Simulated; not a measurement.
# C₄H₁₀S: one molecule under many settings

How do the results and run time of C₄H₁₀S respond when the settings are drawn wide?

Method: the settings change from run to run; program: unnamed code, Gaussian basis.

**1. The geometry**

The geometry comes from an earlier relaxation with PBE0-D4 in a triple-zeta def2 set; it is a stationary point, not always the lowest conformer.

SMILES `CC(C)(C)S`, 15 atoms, charge 0, spin multiplicity 1.

Atoms are counted from 1 here; the program's logs count them from 0.

Bond lengths: C1–C2 1.521 Å, C1–H6 1.091 Å, C1–H7 1.093 Å, C1–H8 1.095 Å, C2–C3 1.524 Å, C2–C4 1.521 Å, C2–S5 1.836 Å, C3–H9 1.092 Å, C3–H10 1.092 Å, C3–H11 1.093 Å, C4–H12 1.095 Å, C4–H13 1.091 Å, C4–H14 1.093 Å, S5–H15 1.343 Å. Angles: C2–C1–H6 111.0°, C2–C1–H7 111.2°, C2–C1–H8 110.0°, H6–C1–H7 108.1°, H6–C1–H8 108.5°, H7–C1–H8 107.9°, C1–C2–C3 110.4°, C1–C2–C4 110.7°, C1–C2–S5 110.1°, C3–C2–C4 110.4°, C3–C2–S5 105.1°, C4–C2–S5 110.1°, C2–C3–H9 111.2°, C2–C3–H10 111.2°, C2–C3–H11 109.5°, H9–C3–H10 108.4°, H9–C3–H11 108.2°, H10–C3–H11 108.2° and more.

**2. wB97M-V/cc-pVTZ**

This run has finite nuclei, high accuracy.

Contents of in.yaml:

```yaml
crystal:
  periodic: [false, false, false]
  atoms:
    - {symbol: C, position_ang: [-1.296159, 0.268501, 0.560322]}
    - {symbol: C, position_ang: [0.116084, 0.176958, 0.001653]}
    - {symbol: C, position_ang: [1.063372, -0.398631, 1.047164]}
    - {symbol: C, position_ang: [0.141302, -0.672674, -1.260240]}
    - {symbol: S, position_ang: [0.763100, 1.857667, -0.356449]}
    - {symbol: H, position_ang: [-1.322502, 0.886091, 1.459407]}
    - {symbol: H, position_ang: [-1.982268, 0.702681, -0.170692]}
    - {symbol: H, position_ang: [-1.664059, -0.731301, 0.814261]}
    - {symbol: H, position_ang: [1.068028, 0.209594, 1.954349]}
    - {symbol: H, position_ang: [2.085154, -0.457112, 0.665744]}
    - {symbol: H, position_ang: [0.741507, -1.408512, 1.315604]}
    - {symbol: H, position_ang: [-0.203014, -1.687704, -1.035317]}
    - {symbol: H, position_ang: [1.149832, -0.732224, -1.672288]}
    - {symbol: H, position_ang: [-0.515912, -0.258036, -2.028212]}
    - {symbol: H, position_ang: [-0.166367, 2.194002, -1.265804]}
basis:
  gaussian: {orbitals: cc-pVTZ, nuclear_model: gaussian}
hamiltonian: {xc: {name: wB97M-V}}
accuracy: high
```

On the command line:

```sh
> dft run in.yaml --threads 4 --pin off --events-out ev --progress --plain --max-ram 10444MiB
```

What it wrote:

```text
Functional definition: wB97M-V
  name "wB97M-V"
  cite "Mardirossian & Head-Gordon, J. Chem. Phys. 144, 214110 (2016) doi:10.1063/1.4952647"
  cite "Becke, J. Chem. Phys. 107, 8554 (1997) doi:10.1063/1.475007"
  cite "Vydrov & Van Voorhis, J. Chem. Phys. 133, 244103 (2010) doi:10.1063/1.3521275"
  # Of w^i u^j: cxij and so on, Table III.
  parameter omega = 0.3/bohr
  parameter cx = 0.15
  parameter cx01 = 1.007
  parameter cx10 = 0.259
  parameter css00 = 0.443
  parameter css04 = -1.437
  parameter css10 = -4.535
  parameter css20 = -3.390
  parameter css43 = 4.278
  parameter cos00 = 1.000
  parameter cos10 = 1.358
  parameter cos20 = 2.924
  parameter cos21 = -8.812
  parameter cos60 = -1.390
  parameter cos61 = 9.142
  parameter b = 6.0
  parameter c = 0.01
  gx(w, u) = 1 - cx + cx01*u + cx10*w
  gss(w, u) = css00 + css04*u^4 + css10*w + css20*w^2 + css43*w^4*u^3
  gos(w, u) = cos00 + cos10*w + (cos20 + cos21*u)*w^2 + (cos60 + cos61*u)*w^6
  exchange = spin_sum(e_x_unif_sr(omega)*gx(b97_w, b97_u_x)) + cx*exact_x_sr(omega) + exact_x_lr(omega)
  correlation = spin_sum(e_c_pw_mod_same_spin*gss(b97_w, b97_u_same))
      + integral(e_c_pw_mod_opposite_spin*gos(b97_w_opposite, b97_u_opposite)) + vv10(b, c)
5421 factors; integrals over basis functions are off by at most 5.7e-9 eV
571 factors; integrals over basis functions are off by at most 2.3e-9 eV
mean field evaluation 1: about -15140.0649 eV, gradient 4.9e1 eV
mean field evaluation 2: about -15142.3897 eV, gradient 3.8e1 eV
mean field evaluation 4: about -15145.6278 eV, gradient 2.0e0 eV
mean field evaluation 8: about -15145.7416 eV, gradient 9.5e-2 eV
mean field evaluation 16: about -15145.7417 eV, gradient 6.0e-5 eV
mean field -15145.74165629 eV, -556.5957397163 hartree, gradient 9.4e-8 eV, S^2 0.000000; 0 other end points of the search recorded, 0 dependent functions left out
reference -15145.74166167 eV, -556.5957399138 hartree; 25, 25 occupied and 269, 269 virtual orbitals, 5421 factors
Total energy: -15145.74166167 eV, -556.5957399138 hartree
```

Wall time 62 s (4 threads of Intel Xeon, shared host); peak memory 3.7 GiB.

**3. B3LYP/cc-pVTZ-DK**

This run has charge -1, multiplicity 2, atoms shaken by 0.03 Å, density fitting with def2-universal-jkfit, D4 dispersion.

Contents of in.yaml:

```yaml
crystal:
  periodic: [false, false, false]
  atoms:
    - {symbol: C, position_ang: [-1.297992, 0.264238, 0.586787]}
    - {symbol: C, position_ang: [0.134744, 0.158413, 0.020910]}
    - {symbol: C, position_ang: [1.046719, -0.425021, 1.032695]}
    - {symbol: C, position_ang: [0.167804, -0.701763, -1.265549]}
    - {symbol: S, position_ang: [0.770233, 1.877512, -0.382941]}
    - {symbol: H, position_ang: [-1.333571, 0.910042, 1.449004]}
    - {symbol: H, position_ang: [-2.051766, 0.719067, -0.176846]}
    - {symbol: H, position_ang: [-1.638352, -0.690708, 0.783495]}
    - {symbol: H, position_ang: [1.093371, 0.225436, 1.949981]}
    - {symbol: H, position_ang: [2.078801, -0.468481, 0.660140]}
    - {symbol: H, position_ang: [0.747564, -1.408517, 1.325287]}
    - {symbol: H, position_ang: [-0.217372, -1.671284, -1.006554]}
    - {symbol: H, position_ang: [1.145142, -0.715857, -1.623680]}
    - {symbol: H, position_ang: [-0.504596, -0.251741, -1.998332]}
    - {symbol: H, position_ang: [-0.124796, 2.172953, -1.278443]}
basis:
  gaussian: {orbitals: cc-pVTZ-DK, fitting: {mean_field: def2-universal-jkfit}}
total_charge: -1
magnetization: {spin_polarized: true, initial_magnetization: 1}
hamiltonian: {xc: {name: B3LYP}, dispersion: d4}
output: {forces: true}
```

Same command.

What it wrote:

```text
Functional definition: B3LYP
  name "B3LYP"
  cite "Stephens, Devlin, Chabalowski & Frisch, J. Phys. Chem. 98, 11623 (1994) doi:10.1021/j100096a001"
  cite "Becke, Phys. Rev. A 38, 3098 (1988) doi:10.1103/PhysRevA.38.3098"
  cite "Lee, Yang & Parr, Phys. Rev. B 37, 785 (1988) doi:10.1103/PhysRevB.37.785"
  cite "Vosko, Wilk & Nusair, Can. J. Phys. 58, 1200 (1980) doi:10.1139/p80-159"
  parameter a0 = 0.2
  parameter ax = 0.72
  parameter ac = 0.81
  exchange = (1 - a0 - ax)*slater_x + ax*b88_x + a0*exact_x
  correlation = (1 - ac)*vwn_rpa_c + ac*lyp_c
608 factors; integrals over basis functions are off by at most 9.7e-1 eV
mean field evaluation 1: about -15171.2981 eV, gradient 4.0e1 eV
mean field evaluation 2: about -15166.2617 eV, gradient 4.9e1 eV
mean field evaluation 4: about -15178.7036 eV, gradient 3.2e0 eV
mean field evaluation 8: about -15178.7562 eV, gradient 1.4e-1 eV
mean field evaluation 16: about -15178.7572 eV, gradient 7.4e-4 eV
mean field evaluation 32: about -15178.7409 eV, gradient 1.4e0 eV
mean field -15178.75719533 eV, -557.8090383974 hartree, gradient 3.4e-5 eV, S^2 0.750864; 3 other end points of the search recorded, 0 dependent functions left out
the calculation of the forces begins
reference -15178.75751200 eV, -557.8090500346 hartree; 26, 25 occupied and 268, 269 virtual orbitals, 608 factors
Total energy: -15179.39071924 eV, -557.8323199715 hartree
Relativity: scalar
Atom 0 at    -1.297992     0.264238     0.586787 Å, force    -0.090398     2.147219    -2.186260 eV/Å
Atom 1 at     0.134744     0.158413     0.020910 Å, force    -1.396922     0.235959    -1.075231 eV/Å
Atom 2 at     1.046719    -0.425021     1.032695 Å, force     1.277240     1.147676     1.307772 eV/Å
Atom 3 at     0.167804    -0.701763    -1.265549 Å, force    -1.862185     1.033853     1.264884 eV/Å
Atom 4 at     0.770233     1.877512    -0.382941 Å, force     2.376579     0.019027     1.928508 eV/Å
Atom 5 at    -1.333571     0.910042     1.449004 Å, force     0.106048     0.136991     0.615219 eV/Å
Atom 6 at    -2.051766     0.719067    -0.176846 Å, force     1.220364    -0.484307     0.672680 eV/Å
Atom 7 at    -1.638352    -0.690708     0.783495 Å, force    -0.878271    -2.048666     0.761628 eV/Å
Atom 8 at     1.093371     0.225436     1.949981 Å, force    -0.120616    -0.439434    -0.501043 eV/Å
Atom 9 at     2.078801    -0.468481     0.660140 Å, force     0.054636    -0.064353    -0.115960 eV/Å
Atom 10 at     0.747564    -1.408517     1.325287 Å, force    -0.344583    -0.823319     0.208224 eV/Å
Atom 11 at    -0.217372    -1.671284    -1.006554 Å, force     0.011092    -0.751096    -0.096207 eV/Å
Atom 12 at     1.145142    -0.715857    -1.623680 Å, force     1.801552    -0.311099    -0.775490 eV/Å
Atom 13 at    -0.504596    -0.251741    -1.998332 Å, force    -0.122270     0.139796    -0.321613 eV/Å
Atom 14 at    -0.124796     2.172953    -1.278443 Å, force    -2.032266     0.061752    -1.687110 eV/Å
Dipole moment:    -0.000013    -0.297677     0.091752 e Å
```

It took 14 s on 4 threads of Intel Xeon, shared host; peak memory 0.69 GiB.

Largest force 3.066 eV/Å, ⟨S²⟩ 0.751.

**4. revPBE/6-31G**

Set apart from the defaults: density fitting with def2-universal-jkfit, a grid of angular degree 47, finite nuclei, D3(BJ) with three-body dispersion.

Contents of in.yaml:

```yaml
crystal:
  periodic: [false, false, false]
  atoms:
    - {symbol: C, position_ang: [-1.296159, 0.268501, 0.560322]}
    - {symbol: C, position_ang: [0.116084, 0.176958, 0.001653]}
    - {symbol: C, position_ang: [1.063372, -0.398631, 1.047164]}
    - {symbol: C, position_ang: [0.141302, -0.672674, -1.260240]}
    - {symbol: S, position_ang: [0.763100, 1.857667, -0.356449]}
    - {symbol: H, position_ang: [-1.322502, 0.886091, 1.459407]}
    - {symbol: H, position_ang: [-1.982268, 0.702681, -0.170692]}
    - {symbol: H, position_ang: [-1.664059, -0.731301, 0.814261]}
    - {symbol: H, position_ang: [1.068028, 0.209594, 1.954349]}
    - {symbol: H, position_ang: [2.085154, -0.457112, 0.665744]}
    - {symbol: H, position_ang: [0.741507, -1.408512, 1.315604]}
    - {symbol: H, position_ang: [-0.203014, -1.687704, -1.035317]}
    - {symbol: H, position_ang: [1.149832, -0.732224, -1.672288]}
    - {symbol: H, position_ang: [-0.515912, -0.258036, -2.028212]}
    - {symbol: H, position_ang: [-0.166367, 2.194002, -1.265804]}
basis:
  gaussian: {orbitals: 6-31G, fitting: {mean_field: def2-universal-jkfit}, final_grid: {core_spheres: 20, valence_spheres: 16, degree: 47}, nuclear_model: gaussian}
hamiltonian: {xc: {name: revPBE}, dispersion: d3bjatm}
output: {forces: true}
```

Launched as before.

What it wrote:

```text
Functional definition: revPBE
  name "revPBE"
  cite "Zhang & Yang, Phys. Rev. Lett. 80, 890 (1998) doi:10.1103/PhysRevLett.80.890"
  cite "Perdew, Burke & Ernzerhof, Phys. Rev. Lett. 77, 3865 (1996) doi:10.1103/PhysRevLett.77.3865"
  parameter kappa = 1.245
  parameter beta = 0.06672455060314922
  exchange = pbe_x(kappa = kappa, mu = beta*pi^2/3)
  correlation = pbe_c(beta = beta)
608 factors; integrals over basis functions are off by at most 6.3e-2 eV
mean field evaluation 1: about -15131.2025 eV, gradient 6.3e1 eV
mean field evaluation 2: about -15118.2070 eV, gradient 9.0e1 eV
mean field evaluation 4: about -15141.2347 eV, gradient 5.0e0 eV
mean field evaluation 8: about -15141.2947 eV, gradient 5.6e-2 eV
mean field -15141.29472088 eV, -556.4323178540 hartree, gradient 1.9e-5 eV, S^2 0.000000; 0 other end points of the search recorded, 0 dependent functions left out
the calculation of the forces begins
reference -15141.29475726 eV, -556.4323191909 hartree; 25, 25 occupied and 44, 44 virtual orbitals, 608 factors
Total energy: -15142.23214028 eV, -556.4667673818 hartree
Atom 0 at    -1.296159     0.268501     0.560322 Å, force    -0.322755     0.009683     0.131395 eV/Å
Atom 1 at     0.116084     0.176958     0.001653 Å, force    -0.353188    -1.026922     0.252249 eV/Å
Atom 2 at     1.063372    -0.398631     1.047164 Å, force     0.228895    -0.164697     0.265793 eV/Å
Atom 3 at     0.141302    -0.672674    -1.260240 Å, force     0.004068    -0.204352    -0.282366 eV/Å
Atom 4 at     0.763100     1.857667    -0.356449 Å, force     1.411447     1.445745     0.368276 eV/Å
Atom 5 at    -1.322502     0.886091     1.459407 Å, force    -0.009408     0.206591     0.310141 eV/Å
Atom 6 at    -1.982268     0.702681    -0.170692 Å, force    -0.263735     0.146792    -0.262768 eV/Å
Atom 7 at    -1.664059    -0.731301     0.814261 Å, force    -0.126271    -0.326994     0.082087 eV/Å
Atom 8 at     1.068028     0.209594     1.954349 Å, force     0.001312     0.198764     0.303015 eV/Å
Atom 9 at     2.085154    -0.457112     0.665744 Å, force     0.339273    -0.022541    -0.125231 eV/Å
Atom 10 at     0.741507    -1.408512     1.315604 Å, force    -0.113064    -0.342579     0.088075 eV/Å
Atom 11 at    -0.203014    -1.687704    -1.035317 Å, force    -0.115566    -0.334053     0.068526 eV/Å
Atom 12 at     1.149832    -0.732224    -1.672288 Å, force     0.344986    -0.025578    -0.138947 eV/Å
Atom 13 at    -0.515912    -0.258036    -2.028212 Å, force    -0.246040     0.134951    -0.285566 eV/Å
Atom 14 at    -0.166367     2.194002    -1.265804 Å, force    -0.779953     0.305190    -0.774680 eV/Å
Dipole moment:    -0.279091    -0.320835    -0.054760 e Å
```

Wall time 1.6 s (4 threads of Intel Xeon, shared host).

Largest force 2.054 eV/Å, dipole 2.06 D.

**5. RPBE/def2-SVP**

Set apart from the defaults: D4 dispersion.

in.yaml: that of step 4 with these lines changed.

```diff
@@ -19,4 +19,4 @@
 basis:
-  gaussian: {orbitals: 6-31G, fitting: {mean_field: def2-universal-jkfit}, final_grid: {core_spheres: 20, valence_spheres: 16, degree: 47}, nuclear_model: gaussian}
-hamiltonian: {xc: {name: revPBE}, dispersion: d3bjatm}
+  gaussian: {orbitals: def2-SVP}
+hamiltonian: {xc: {name: RPBE}, dispersion: d4}
 output: {forces: true}
```

Same command.

What it wrote:

```text
Functional definition: RPBE
  name "RPBE"
  cite "Hammer, Hansen & Nørskov, Phys. Rev. B 59, 7413 (1999) doi:10.1103/PhysRevB.59.7413"
  cite "Perdew, Burke & Ernzerhof, Phys. Rev. Lett. 77, 3865 (1996) doi:10.1103/PhysRevLett.77.3865"
  parameter kappa = 0.804
  parameter beta = 0.06672455060314922
  exchange = rpbe_x(kappa = kappa, mu = beta*pi^2/3)
  correlation = pbe_c(beta = beta)
1417 factors; their error is unknown
mean field evaluation 1: about -15126.6287 eV, gradient 7.1e1 eV
mean field evaluation 2: about -15103.2174 eV, gradient 1.1e2 eV
mean field evaluation 4: about -15139.5355 eV, gradient 8.0e0 eV
mean field evaluation 8: about -15139.6770 eV, gradient 7.8e-2 eV
mean field evaluation 16: about -15139.6110 eV, gradient 1.8e-4 eV
mean field -15139.61095102 eV, -556.3704404530 hartree, gradient 3.5e-5 eV, S^2 0.000000; 0 other end points of the search recorded, 0 dependent functions left out
the calculation of the forces begins
reference -15139.61098336 eV, -556.3704416415 hartree; 25, 25 occupied and 99, 99 virtual orbitals, 1417 factors
Total energy: -15140.89108735 eV, -556.4174845957 hartree
Atom 0 at    -1.296159     0.268501     0.560322 Å, force     0.076016    -0.001186    -0.021634 eV/Å
Atom 1 at     0.116084     0.176958     0.001653 Å, force    -0.072161    -0.091747    -0.009580 eV/Å
Atom 2 at     1.063372    -0.398631     1.047164 Å, force    -0.033037     0.034443    -0.043998 eV/Å
Atom 3 at     0.141302    -0.672674    -1.260240 Å, force     0.007397     0.043699     0.065460 eV/Å
Atom 4 at     0.763100     1.857667    -0.356449 Å, force     0.591203     0.437801     0.241072 eV/Å
Atom 5 at    -1.322502     0.886091     1.459407 Å, force    -0.022699     0.313479     0.455179 eV/Å
Atom 6 at    -1.982268     0.702681    -0.170692 Å, force    -0.352325     0.215084    -0.363464 eV/Å
Atom 7 at    -1.664059    -0.731301     0.814261 Å, force    -0.200409    -0.484665     0.128129 eV/Å
Atom 8 at     1.068028     0.209594     1.954349 Å, force     0.007671     0.297503     0.460211 eV/Å
Atom 9 at     2.085154    -0.457112     0.665744 Å, force     0.515353    -0.035062    -0.183001 eV/Å
Atom 10 at     0.741507    -1.408512     1.315604 Å, force    -0.150041    -0.496645     0.138598 eV/Å
Atom 11 at    -0.203014    -1.687704    -1.035317 Å, force    -0.170397    -0.504393     0.090221 eV/Å
Atom 12 at     1.149832    -0.732224    -1.672288 Å, force     0.507724    -0.033772    -0.216887 eV/Å
Atom 13 at    -0.515912    -0.258036    -2.028212 Å, force    -0.330907     0.200695    -0.390985 eV/Å
Atom 14 at    -0.166367     2.194002    -1.265804 Å, force    -0.373389     0.104765    -0.349321 eV/Å
Dipole moment:    -0.202558    -0.238287    -0.036941 e Å
```

Run time: 1.7 s. Hardware: 4 threads of Intel Xeon, shared host.

Largest force 0.774 eV/Å, dipole 1.51 D.

**6. PBE0/6-31++G****

in.yaml: that of step 5 with these lines changed.

```diff
@@ -19,4 +19,4 @@
 basis:
-  gaussian: {orbitals: def2-SVP}
-hamiltonian: {xc: {name: RPBE}, dispersion: d4}
+  gaussian: {orbitals: "6-31++G**"}
+hamiltonian: {xc: {name: PBE0}}
 output: {forces: true}
```

Same command.

What it wrote:

```text
Functional definition: PBE0
  name "PBE0"
  cite "Adamo & Barone, J. Chem. Phys. 110, 6158 (1999) doi:10.1063/1.478522"
  cite "Perdew, Burke & Ernzerhof, Phys. Rev. Lett. 77, 3865 (1996) doi:10.1103/PhysRevLett.77.3865"
  parent pbe
  parameter a = 0.25
  parameter kappa = 0.804
  parameter beta = 0.06672455060314922
  exchange = (1 - a)*pbe_x(kappa = kappa, mu = beta*pi^2/3) + a*exact_x
  correlation = pbe_c(beta = beta)
1441 factors; integrals over basis functions are off by at most 1.2e-3 eV
mean field evaluation 1: about -15123.4396 eV, gradient 7.6e1 eV
mean field evaluation 2: about -15110.5953 eV, gradient 1.0e2 eV
mean field evaluation 4: about -15137.5207 eV, gradient 5.9e0 eV
mean field evaluation 8: about -15137.8424 eV, gradient 1.3e-1 eV
mean field evaluation 16: about -15137.8425 eV, gradient 3.7e-5 eV
mean field -15137.84248079 eV, -556.3054503707 hartree, gradient 3.6e-5 eV, S^2 0.000000; 0 other end points of the search recorded, 0 dependent functions left out
the calculation of the forces begins
reference -15137.84255020 eV, -556.3054529218 hartree; 25, 25 occupied and 134, 134 virtual orbitals, 1441 factors
Total energy: -15137.84255020 eV, -556.3054529218 hartree
Atom 0 at    -1.296159     0.268501     0.560322 Å, force    -0.062019    -0.005728     0.025687 eV/Å
Atom 1 at     0.116084     0.176958     0.001653 Å, force     0.000742    -0.050536     0.026720 eV/Å
Atom 2 at     1.063372    -0.398631     1.047164 Å, force     0.035896    -0.029706     0.043612 eV/Å
Atom 3 at     0.141302    -0.672674    -1.260240 Å, force    -0.002076    -0.044942    -0.050041 eV/Å
Atom 4 at     0.763100     1.857667    -0.356449 Å, force     0.140992     0.220469    -0.002595 eV/Å
Atom 5 at    -1.322502     0.886091     1.459407 Å, force    -0.014769     0.048480     0.075580 eV/Å
Atom 6 at    -1.982268     0.702681    -0.170692 Å, force    -0.076680     0.029253    -0.052081 eV/Å
Atom 7 at    -1.664059    -0.731301     0.814261 Å, force    -0.036227    -0.066676     0.017789 eV/Å
Atom 8 at     1.068028     0.209594     1.954349 Å, force     0.005198     0.036144     0.079843 eV/Å
Atom 9 at     2.085154    -0.457112     0.665744 Å, force     0.084017    -0.015302    -0.020065 eV/Å
Atom 10 at     0.741507    -1.408512     1.315604 Å, force    -0.015194    -0.078913     0.028919 eV/Å
Atom 11 at    -0.203014    -1.687704    -1.035317 Å, force    -0.026381    -0.073275     0.005067 eV/Å
Atom 12 at     1.149832    -0.732224    -1.672288 Å, force     0.079010    -0.013106    -0.043264 eV/Å
Atom 13 at    -0.515912    -0.258036    -2.028212 Å, force    -0.057015     0.016282    -0.077263 eV/Å
Atom 14 at    -0.166367     2.194002    -1.265804 Å, force    -0.055496     0.027555    -0.057909 eV/Å
Dipole moment:    -0.235809    -0.296936    -0.032892 e Å
```

It took 3.7 s on 4 threads of Intel Xeon, shared host.

Largest force 0.262 eV/Å, dipole 1.83 D.

**7. r2SCANh/cc-pVTZ-DK**

This run has multiplicity 3, high accuracy, the search for lower states set to light.

in.yaml: that of step 6 with these lines changed.

```diff
@@ -19,4 +19,6 @@
 basis:
-  gaussian: {orbitals: "6-31++G**"}
-hamiltonian: {xc: {name: PBE0}}
-output: {forces: true}
+  gaussian: {orbitals: cc-pVTZ-DK}
+magnetization: {spin_polarized: true, initial_magnetization: 2}
+hamiltonian: {xc: {name: r2SCANh}}
+accuracy: high
+scf: {lower_state_search: light}
```

Same command.

What it wrote:

```text
Functional definition: r2SCANh
  name "r2SCANh"
  cite "Bursch, Neugebauer, Ehlert & Grimme, J. Chem. Phys. 156, 134105 (2022) doi:10.1063/5.0086040"
  cite "Furness, Kaplan, Ning, Perdew & Sun, J. Phys. Chem. Lett. 11, 8208 (2020) doi:10.1021/acs.jpclett.0c02405"
  cite "Furness, Kaplan, Ning, Perdew & Sun, J. Phys. Chem. Lett. 11, 9248 (2020) doi:10.1021/acs.jpclett.0c03077"
  parent r2scan
  parameter a = 0.1
  parameter k0 = 0.174
  parameter k1 = 0.065
  parameter a1 = 4.9479
  exchange = (1 - a)*r2scan_x(k0 = k0, k1 = k1, a1 = a1) + a*exact_x
  correlation = r2scan_c
5421 factors; integrals over basis functions are off by at most 4.9e-9 eV
mean field evaluation 1: about -15157.0443 eV, gradient 5.4e1 eV
mean field evaluation 2: about -15118.1900 eV, gradient 9.6e1 eV
mean field evaluation 4: about -15171.3542 eV, gradient 5.4e0 eV
mean field evaluation 8: about -15171.5762 eV, gradient 9.9e-1 eV
mean field evaluation 16: about -15171.5842 eV, gradient 4.9e-3 eV
mean field evaluation 32: about -15171.5842 eV, gradient 8.5e-8 eV
mean field -15171.58420292 eV, -557.5454357883 hartree, gradient 8.5e-8 eV, S^2 2.008585; 1 other end points of the search recorded, 0 dependent functions left out
reference -15171.58420569 eV, -557.5454358899 hartree; 26, 24 occupied and 268, 270 virtual orbitals, 5421 factors
Total energy: -15171.58420569 eV, -557.5454358899 hartree
Relativity: scalar
```

It took 46 s on 4 threads of Intel Xeon, shared host; peak memory 3.6 GiB.

⟨S²⟩ 2.009.

[end of part 1 of 2]
